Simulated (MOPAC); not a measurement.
**CH3O (hydroxymethyl radical) at PM7**

Aim: the adiabatic ionisation energy of CH3O (hydroxymethyl radical) at PM7, from 2 runs. 

The results are computed with MOPAC 23.2.5.

9 further runs of the same task are left out: 9 set aside as unsound or not needed.

**The experiment to reproduce.**

Active Thermochemical Tables quotes, for the gas at 298.15 K: heat of formation -3.8 kcal/mol.

How close the calculation comes is told below.

**1. The system as given**

CH3O: 5 atoms, total charge 0, spin state doublet. As SMILES, `[CH2]O`. All atoms were displaced at random from a relaxed shape. The run starts from this shape.

Bond lengths: C1–O2 1.356 Å, C1–H3 1.070 Å, C1–H4 1.081 Å, O2–H5 0.972 Å. Angles: C1–O2–H5 110.2°, O2–C1–H3 112.4°, O2–C1–H4 118.8°, H3–C1–H4 123.5°.

**2. A geometry optimisation at PM7**

calc.mop reads:

```
DOUBLET DISP GNORM=0.02 MULLIK UHF CYCLES=300 BONDS PM7 AUX(PRECISION=6) THREADS=1
CH3O charge 0

C     -0.318908 1    -0.332926 1     0.021477 1
O      0.264560 1     0.887081 1     0.113939 1
H     -1.358268 1    -0.269293 1    -0.225204 1
H      0.298155 1    -1.190077 1    -0.210276 1
H      1.212435 1     0.792116 1     0.308208 1
```

Command:

```
mopac calc.mop
```

calc.out:

```text
MOPAC v23.2.5
PM7 CALCULATION RESULTS
[...]
 *  GNORM      - EXIT WHEN GRADIENT NORM DROPS BELOW 0.020
[...]
           Empirical Formula: C H3 O  =     5 atoms
      MOLECULAR POINT GROUP   :   C1
[...]
 CYCLE:     1 TIME:   0.000 TIME LEFT:  2.00D  GRAD.:    43.170 HEAT: -19.39346
[...]
 CYCLE:    16 TIME:   0.000 TIME LEFT:  2.00D  GRAD.:     0.017 HEAT: -21.30987
[...]
     SCF FIELD WAS ACHIEVED
[...]
                              SUM =        -21.30987 KCAL/MOL = FINAL HEAT OF FORMATION
          TOTAL ENERGY            =       -457.52682 EV
          ELECTRONIC ENERGY       =       -942.44534 EV
          CORE-CORE REPULSION     =        484.91852 EV
          COSMO AREA              =         64.14 SQUARE ANGSTROMS
          COSMO VOLUME            =         45.59 CUBIC ANGSTROMS
          GRADIENT NORM           =          0.01733          =       0.00775 PER ATOM
          IONIZATION POTENTIAL    =          8.623436 EV
          ALPHA SOMO LUMO (EV)    =         -8.623  2.764
          BETA  SOMO LUMO (EV)    =        -12.618  1.168
          NO. OF ALPHA ELECTRONS  =          7
          NO. OF BETA  ELECTRONS  =          6
          MOLECULAR WEIGHT        =         31.0341         POINT GROUP:  Cs
[...]
                             CARTESIAN COORDINATES
   1    C       -0.301567444    -0.320255561    -0.053559038
   2    O        0.251225935     0.874281434     0.148390978
   3    H       -1.356881652    -0.264079798    -0.167409373
   4    H        0.268345173    -1.209888463    -0.091819898
   5    H        1.234123316     0.813971155     0.253723479
           Empirical Formula: C H3 O  =     5 atoms
      MOLECULAR POINT GROUP   :   Cs
[...]
              NET ATOMIC CHARGES AND DIPOLE CONTRIBUTIONS
  ATOM NO.   TYPE          CHARGE      No. of ELECS.   s-Pop       p-Pop
    1          C          -0.203139        4.2031     1.12450     3.07863
    2          O          -0.386567        6.3866     1.83194     4.55463
    3          H           0.155669        0.8443     0.84433
    4          H           0.126879        0.8731     0.87312
    5          H           0.307157        0.6928     0.69284
 DIPOLE           X         Y         Z       TOTAL
 POINT-CHG.     0.798    -1.045    -0.030     1.315
 HYBRID         0.427     0.218     0.074     0.485
 SUM            1.225    -0.827     0.044     1.478
[...]
                    (S**2)  =    0.751814
[...]
 * JOB ENDED NORMALLY *
[...]
```

Wall time 0.04 s (1 thread of Arm Neoverse V1, shared host).

Step by step:

```
step  energy from the first frame kept (eV)  largest force (eV/Å)
   0                                 0.0000                1.2244
   1                                -0.0276                2.2199
   2                                -0.0449                1.6851
   3                                -0.0784                0.3832
   4                                -0.0806                0.0909
   5                                -0.0813                0.0627
   6                                -0.0828                0.0553
   7                                -0.0830                0.0226
   8                                -0.0830                0.0130
   9                                -0.0831                0.0097
  10                                -0.0831                0.0049
  11                                -0.0831                0.0028
  12                                -0.0831                0.0015
  13                                -0.0831                0.0010
  14                                -0.0831                0.0007
  15                                -0.0831                0.0004
```

After the run. Bond lengths: C1–O2 1.332 Å, C1–H3 1.063 Å, C1–H4 1.057 Å, O2–H5 0.990 Å. Angles: C1–O2–H5 111.9°, O2–C1–H3 112.4°, O2–C1–H4 122.4°, H3–C1–H4 125.2°.

**3. The singlet cation: a geometry optimisation at PM7**

job.mop reads:

```
CHARGE=1 DISP GNORM=0.05 CYCLES=300 PM7 AUX(PRECISION=6) THREADS=1
CH3O charge 1

C     -0.301567 +1    -0.320256 +1    -0.053559 +1
O      0.251226 +1     0.874281 +1     0.148391 +1
H     -1.356882 +1    -0.264080 +1    -0.167409 +1
H      0.268345 +1    -1.209888 +1    -0.091820 +1
H      1.234123 +1     0.813971 +1     0.253723 +1
```

Command:

```
mopac job.mop
```

job.out:

```text
MOPAC v23.2.5
PM7 CALCULATION RESULTS
[...]
 *  GNORM      - EXIT WHEN GRADIENT NORM DROPS BELOW 0.050
[...]
           Empirical Formula: C H3 O  =     5 atoms
      MOLECULAR POINT GROUP   :   Cs
[...]
 CYCLE:     1 TIME:   0.000 TIME LEFT:  2.00D  GRAD.:   135.630 HEAT:  172.5304
[...]
 CYCLE:    13 TIME:   0.008 TIME LEFT:  2.00D  GRAD.:     0.034 HEAT:  167.7157
[...]
     SCF FIELD WAS ACHIEVED
[...]
                              SUM =        167.71571 KCAL/MOL = FINAL HEAT OF FORMATION
          TOTAL ENERGY            =       -449.32987 EV
          ELECTRONIC ENERGY       =       -936.67319 EV
          CORE-CORE REPULSION     =        487.34332 EV
          COSMO AREA              =         64.10 SQUARE ANGSTROMS
          COSMO VOLUME            =         45.53 CUBIC ANGSTROMS
          GRADIENT NORM           =          0.03390          =       0.01516 PER ATOM
          IONIZATION POTENTIAL    =         20.206678 EV
          HOMO LUMO ENERGIES (EV) =        -20.207 -7.729
          NO. OF FILLED LEVELS    =          6
          MOLECULAR WEIGHT        =         31.0341         POINT GROUP:  Cs
[...]
                             CARTESIAN COORDINATES
   1    C       -0.288783020    -0.296368658    -0.049356043
   2    O        0.237955356     0.836001489     0.142519500
   3    H       -1.392767103    -0.233342378    -0.167942139
   4    H        0.274272224    -1.240056424    -0.094866401
   5    H        1.272822700     0.883454711     0.266186933
           Empirical Formula: C H3 O  =     5 atoms
      MOLECULAR POINT GROUP   :   Cs
[...]
              NET ATOMIC CHARGES AND DIPOLE CONTRIBUTIONS
  ATOM NO.   TYPE          CHARGE      No. of ELECS.   s-Pop       p-Pop
    1          C           0.349701        3.6503     1.23341     2.41689
    2          O          -0.185628        6.1856     1.82597     4.35966
    3          H           0.233779        0.7662     0.76622
    4          H           0.197394        0.8026     0.80261
    5          H           0.404755        0.5952     0.59524
 DIPOLE           X         Y         Z       TOTAL
 POINT-CHG.     0.397    -2.391    -0.233     2.434
 HYBRID         0.455     0.285     0.085     0.543
 SUM            0.852    -2.106    -0.148     2.277
[...]
 * JOB ENDED NORMALLY *
[...]
```

Run time: 0.04 s. Hardware: 1 thread of Arm Neoverse V1, shared host.

The path in brief:

| step | energy from the first frame kept (eV) | largest force (eV/Å) |
| --- | --- | --- |
| 0 | 0.0000 | 3.9472 |
| 1 | -0.0126 | 5.6254 |
| 2 | -0.1935 | 0.8661 |
| 3 | -0.2038 | 0.2695 |
| 4 | -0.2077 | 0.1310 |
| 5 | -0.2082 | 0.0822 |
| 6 | -0.2086 | 0.0455 |
| 7 | -0.2087 | 0.0380 |
| 8 | -0.2088 | 0.0193 |
| 9 | -0.2088 | 0.0069 |
| 10 | -0.2088 | 0.0067 |
| 11 | -0.2088 | 0.0040 |
| 12 | -0.2088 | 0.0010 |

After the run. Bond lengths: C1–O2 1.264 Å, C1–H3 1.112 Å, C1–H4 1.100 Å, O2–H5 1.043 Å. Angles: C1–O2–H5 118.2°, O2–C1–H3 112.3°, O2–C1–H4 124.2°, H3–C1–H4 123.5°.

**4. Results**

At PM7:

| quantity | value |
| --- | --- |
| run 1, PM7: total energy at the end | -16.81380 Eh |
| run 1, PM7: dipole moment | 1.48 D |
| run 1, PM7: HOMO energy (over α and β) | -8.62 eV |
| run 1, PM7: LUMO energy (over α and β) | 1.17 eV |
| run 1, PM7: dispersion energy | -0.09 kJ/mol |
| run 1, PM7: heat of formation | -21.3 kcal/mol |
| run 1, PM7: ⟨S²⟩ | 0.752 |
| singlet cation: total energy at the end | -16.51257 Eh |
| singlet cation: HOMO energy | -20.21 eV |
| singlet cation: LUMO energy | -7.73 eV |
| singlet cation: HOMO–LUMO gap | 12.48 eV |
| singlet cation: dispersion energy | -0.09 kJ/mol |
| singlet cation: heat of formation | 167.7 kcal/mol |
| adiabatic ionisation energy (to the singlet cation, no zero-point term) | 8.197 eV |

What this shows: The adiabatic ionisation energy (to the singlet cation, no zero-point term) is 8.20 eV (791 kJ/mol). The optimisation (run 1, PM7) took 15 steps and changed the energy by -0.083 eV. Mulliken charges (run 1, PM7) run from -0.43 on O2 to +0.33 on H5. The measured heat of formation at 298 K is -3.8 kcal/mol (Active Thermochemical Tables); the method is off by -17.5 kcal/mol. The optimisation (singlet cation) took 12 steps and changed the energy by -0.209 eV.
